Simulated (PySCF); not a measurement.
# B2PLYP/def2-TZVPPD run of N2 (nitrogen)

Aim: the vertical ionisation energy of N2 (nitrogen) at B2PLYP/def2-TZVPPD, from 2 runs. 

The calculation is run with PySCF 2.14.0.

3 further runs of the same task are left out: 3 set aside as unsound or not needed. Runs told in other sessions of the task aren't counted.

**Experimental background.**

From NIST CCCBDB, for the gas: vertical ionisation energy 15.58 eV.

The runs below are set against these values where they give the same quantity.

### 1 The molecule

N2 has 2 atoms, charge 0, and is taken as a singlet. As SMILES, `N#N`. Geometry: relaxed at PBE0-D4/def2-TZVP.

Bond lengths: N1–N2 1.090 Å.

### 2 The energy at B2PLYP/def2-TZVPPD

File calc.py:

```python
# N#N
from pyscf import gto, dft, mp

mol = gto.M(
    atom=[
    ('N', (0.465500, -0.150300, 0.239800)),
    ('N', (-0.465500, 0.150300, -0.239800)),
],
    basis='def2-tzvppd',
    verbose=3,
    charge=0,
    max_memory=1860,
)

mf = dft.RKS(mol)
mf.xc = '0.53*HF + 0.47*B88, 0.73*LYP'
mf.conv_tol = 1e-10
mf.grids.level = 5
mf.kernel()
if not mf.converged:
    mf = mf.newton().run(mf.mo_coeff, mf.mo_occ)

pt = mp.MP2(mf, frozen=2).run()
e_tot = mf.e_tot + 0.27 * pt.e_corr
print('PT2 part  %.8f' % (0.27 * pt.e_corr))
print(f'total energy: {e_tot:.8f} hartree')
```

On the command line:

```bash
$ OMP_NUM_THREADS=1 python calc.py
```

Output:

```text
converged SCF energy = -109.379323222851
E(RMP2) = -109.840163441786  E_corr = -0.460840218935114
E(SCS-RMP2) = -109.829133937661  E_corr = -0.449810714810444
PT2 part  -0.12442686
total energy: -109.50375008 hartree
```

Run time: 4.2 s. Hardware: 1 thread of Arm Neoverse V1, shared host; peak memory 0.33 GiB.

### 3 The doublet cation

File run.py:

```python
from pyscf import gto, dft, mp

molecule = gto.Mole()
molecule.atom = '''
N      0.879668    -0.284026     0.453156
N     -0.879668     0.284026    -0.453156
'''
molecule.spin = 1
molecule.unit = 'bohr'
molecule.verbose = 3
molecule.basis = 'def2-tzvppd'
molecule.charge = 1
molecule.max_memory = 1860
molecule.build()

mf = dft.UKS(molecule)
mf.xc = '0.53*HF + 0.47*B88, 0.73*LYP'
mf.conv_tol = 1e-10
mf.grids.level = 5
mf.kernel()
if not mf.converged:
    mf = mf.newton().run(mf.mo_coeff, mf.mo_occ)

pt = mp.MP2(mf, frozen=2).run()
energy = mf.e_tot + 0.27 * pt.e_corr
print('PT2 part  %.8f' % (0.27 * pt.e_corr))
print('E = %.10f Eh' % energy)
```

On the command line:

```bash
$ OMP_NUM_THREADS=1 python run.py
```

Output:

```text
WARN: HOMO -0.396341741434675 >= LUMO -0.396341741434668

converged SCF energy = -108.797055201582  <S^2> = 0.75807642  2S+1 = 2.0080602
E(UMP2) = -109.297065988263  E_corr = -0.500010786681626
E(SCS-UMP2) = -109.281516685843  E_corr = -0.484461484261439
PT2 part  -0.13500291
E = -108.9320581140 Eh
```

Run time: 7.5 s. Hardware: 1 thread of Arm Neoverse V1, shared host; peak memory 0.34 GiB.

### 4 Outcome

Level: B2PLYP/def2-TZVPPD, 2 core orbitals frozen.

| quantity | value |
| --- | --- |
| singlet N2: total energy | -109.50375 Eh |
| singlet N2: dipole moment (SCF part) | 0.00 D |
| singlet N2: HOMO energy (SCF part's orbitals) | -14.17 eV |
| singlet N2: LUMO energy (SCF part's orbitals) | 1.26 eV |
| singlet N2: HOMO–LUMO gap (SCF part's orbitals) | 15.43 eV |
| doublet cation: total energy | -108.93206 Eh |
| doublet cation: HOMO energy (SCF part's orbitals) (highest over α and β) | -25.66 eV |
| doublet cation: LUMO energy (SCF part's orbitals) (lowest over α and β) | -17.59 eV |
| doublet cation: ⟨S²⟩ | 0.758 |
| vertical ionisation energy (to the doublet cation) | 15.557 eV |

**Reading.** The vertical ionisation energy comes to 15.56 eV (359 kcal/mol). The negative HOMO energy of the first species, 14.17 eV, lies 1.38 eV below that difference. The measured vertical value is 15.58 eV (NIST CCCBDB): this level is 0.02 eV (0.2 %) too low.
